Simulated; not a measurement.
**Work function of some fcc solids**

Method: r²SCAN (plane waves, PAW), on relaxed slabs with unreconstructed 1×1 surfaces. Clean Ir (110) and Au (111) reconstruct in reality, so that their deviations can also hold this difference in structure. References are measured values at room or unstated temperature, uncorrected, so that the deviations hold thermal and zero-point effects besides the level's error. The table is a random draw of 6 from 27 values with such references.

Values in eV.

| solid | reference | r²SCAN | deviation (eV) |
|---|---|---|---|
| fcc Ag (110) | 4.1 (4.10–4.25) | 4.14 | +0.040 |
| fcc Ag (111) | 4.53 (4.53–4.75) | 4.40 | -0.13 |
| fcc Rh (100) | 5.3 (5.11–5.30) | ? | ? |
| fcc Ir (110) | 5.42† | 4.93 | -0.49 |
| fcc Au (111) | 5.33 | 5.19 | -0.14 |
| fcc Pt (111) | 5.91 (5.91–6.10) | 5.75 | -0.16 |

**Question.** Estimate the withheld r²SCAN value.

**Answer.** The deviations of the other rows run from -0.49 eV to +0.040 eV, with a median of -0.14 eV; carried to the reference 5.30 it gives 5.16 eV. The run gives 5.09 eV (-0.21 eV); the row was picked among those where that median comes within half of the row's own deviation. Over these 6 values the mean deviation is -0.18 eV, the mean absolute deviation 0.19 eV (median 0.15 eV), and the worst case fcc Ir (110) at -0.49 eV (its reference is marked and can be at fault), while the 5 unmarked rows have a mean absolute deviation of 0.14 eV; the value is too low in 5 of 6 cases. Over all 27 the mean deviation is -0.21 eV and the mean absolute deviation 0.21 eV (median 0.17 eV).

Spin–orbit coupling is left out, also for the solids with elements from indium on (fcc Ir, fcc Au, fcc Pt); its size isn't shown.

† marks references with one source in our tables, § those from which another value on file, of any temperature, differs by over 15 %.

Brackets give the range of our sources, which can hold other temperatures.

Differences are worked out from the printed values.

Each level is taken at its own relaxed cell. The program's density-functional and Hartree–Fock values are scalar-relativistic unless marked +SOC, with PAW data made under PBE.

Not in this set, of the surfaces of fcc solids with a reference value in our tables and a result at some level: 2 for no value at r²SCAN (not run, a failed fit, an unstable or unbound cell, or a value held back for tests); 2 for a structure that the level left (r²SCAN) (two faces of fcc Pt other than (111)). These can be a level's worst cases. Values held back for tests aren't counted. Layered and molecular crystals are counted apart. The metals Ce to Yb are counted apart.

References as tabulated in Patra et al. (2017), arXiv:1702.08515; Tran et al. (2019), arXiv:1902.07811.
